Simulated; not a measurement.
For rock-salt NaI, PBEsol (PAW) gives:

```
Item                                     Value
------------------------------  --------------
equilibrium lattice constant a         6.403 Å
bulk modulus B0                       17.0 GPa
cohesive energy                   2.62 eV/atom
band gap at the measured cell          3.51 eV
elastic constant C11                  35.9 GPa
elastic constant C44                   6.8 GPa
Voigt–Reuss–Hill shear modulus         9.2 GPa
enthalpy of formation           -1.262 eV/atom
```

What does HSE06 (plane waves, PAW) give for the same quantities?


- lattice constant a: 6.488 Å (grows by 1.3 %)
- bulk modulus: 15.8 GPa (drops by 7.1 %)
- cohesive energy: 2.52 eV/atom (falls by 0.10 eV/atom)
- band gap at the measured cell: 4.67 eV (increases by 1.16 eV)
- elastic constant C11: 31.3 GPa (falls by 13 %)
- elastic constant C44: 7.5 GPa (grows by 10 %)
- Voigt–Reuss–Hill shear modulus: 9.0 GPa (hardly moves)
- formation enthalpy: -1.412 eV/atom (moves by -0.150 eV/atom)

For comparison: lattice constant a 6.409 Å (measured, low temperature, not corrected to a static lattice; as tabulated in Doll and Stoll (1998), arXiv:cond-mat/9801031); bulk modulus 17.9 GPa (measured, 4 K, not corrected to a static lattice; as tabulated in Doll and Stoll (1998), arXiv:cond-mat/9801031); band gap 5.9 eV (measured, temperature not stated, no zero-point or thermal correction; as tabulated in Abedi et al. (2022), arXiv:2211.14644); formation enthalpy -1.492 eV/atom (measured, 298 K, copied from a table, unchecked, not corrected to a static lattice; as tabulated in NASA TM-4513).

Changes are worked out from the printed values.

Unless a cell is named, each level is at its own relaxed cell (PBEsol 32.82, HSE06 34.14 Å³/atom).

Levels without +SOC leave out spin–orbit coupling, which shifts energies and cells of such heavy elements.

Spin–orbit coupling is included only where a level's name says +SOC; with heavier elements it mostly lowers gaps and can invert bands. Density-functional gaps are differences of (generalised) Kohn–Sham levels.

Caveats: hybrids on metals are sensitive to the k mesh and can open a false gap (HSE06). The program's density-functional and Hartree–Fock values are scalar-relativistic unless marked +SOC, with PAW data made under PBE.
